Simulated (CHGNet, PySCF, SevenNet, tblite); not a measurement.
# Ladder of methods for the equilibrium lattice constant a of zinc-blende InAs

Reference value: 6.047 Å (measured, static lattice: zero-point anharmonic expansion removed; as tabulated in Mejia-Rodriguez and Trickey (2018), arXiv:1807.09216).

```tsv
level (code)	value (Å)	error (%)
GFN2-xTB (tblite)	6.311	+4.37
IPEA1-xTB (tblite)	6.189	+2.35
CHGNet 0.3.0	6.187	+2.32
SevenNet-0	6.191	+2.38
Hartree–Fock (PySCF)	6.166 ± 0.02	+1.97
MP2 (PySCF)	6.154 ± 0.02	+1.77
```

Leaving aside IPEA1-xTB (doubt noted below): Of the ranked levels MP2 (+1.77 %) and Hartree–Fock (+1.97 %) come nearest, and their bars overlap, so their order is open. Farthest off among them: GFN2-xTB (+4.37 %). Every level misses the reference by more than 0.3 %. Even the nearest is off by 1.77 %. All 5 levels lie above the reference.

A ± on a computed value is a rough bar: the spread of its extrapolation, a floor set from checks against published values, or a statistical error. MP2: the In 4d shell is left out of the correlation, so the miss is that of this frozen-shell run and not of MP2 with the 4d shell correlated. GFN2-xTB: the method was fitted mainly to molecules. GFN2-xTB, IPEA1-xTB: the gap of the solid is closed in this run. GFN2-xTB, IPEA1-xTB: the run uses a supercell at the zone centre in place of a k mesh. IPEA1-xTB: this parameter set was refitted to ionisation energies, not structures.

Machine-learned potentials (CHGNet 0.3.0, SevenNet-0) are trained on DFT data: a solid inside that data is no test of them.

Differences are worked out from the printed values.
